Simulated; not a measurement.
## Computed properties of GeRh

GeRh:
Space group Pnma (No. 62); a = 5.6568 Å, b = 3.3218 Å, c = 6.4264 Å, α = β = γ = 90.00°

```csv
atom,site,symmetry,x,y,z
Ge,4c,.m.,0.1925,0.2500,0.5658
Rh,4c,.m.,0.0043,0.2500,0.2039
```

Space group Pnma (No. 62); conventional cell a = 5.657 Å, b = 3.322 Å, c = 6.426 Å, α = β = γ = 90.00°.

Method: the unnamed program at the r²SCAN level (PAW). Geometry: relaxed at this level of theory. Other levels are named where they apply.

**Cell and energy**

```json
{
  "volume_per_atom": "15.09 Å³",
  "density": "9.66 g/cm³",
  "Formation energy from the elements (no fitted shifts)": "-561 meV/atom"
}
```

**Electronic structure**

```json
{
 "electronic_character": "metallic (no gap)",
 "Density of states at the Fermi level": "0.49 states/eV per atom (mean over ±0.08 eV)"
}
```

**Mechanics**

```json
{
  "Bulk modulus (Birch–Murnaghan fit)": "1580 kbar",
  "Pressure derivative B′": "5.6"
}
```

**Charges**

```json
{
 "bader_charges": "Ge +0.42, Rh -0.42 e"
}
```

Measured values beside these (the calculation is for a static lattice, so differences also hold thermal and zero-point effects unless the basis says static lattice):

```tsv
quantity	measured	r²SCAN	basis and source
ΔH_f (eV/atom)	-0.59	-0.56	room temperature; 298 K; as given in Amanda Wang, Ryan Kingsbury, Matthew McDermott et al., Scientific Reports (2021), doi:10.1038/s41598-021-94550-5
```

The first step of the workflow began from a Materials Project structure, measured or hypothetical; the Crystallography Open Database files this formula in space group No. 62, but the cells were not matched. Whether it is the stable phase at ambient conditions was not checked. The r²SCAN relaxation kept the symmetry of its start; its stability against distortions is not shown here. No spin polarisation was allowed. The references are the lowest solids computed at this level, not always the standard phases. Spin–orbit coupling is left out wherever it is not named.

Potentials: the later of the program's two PAW sets.
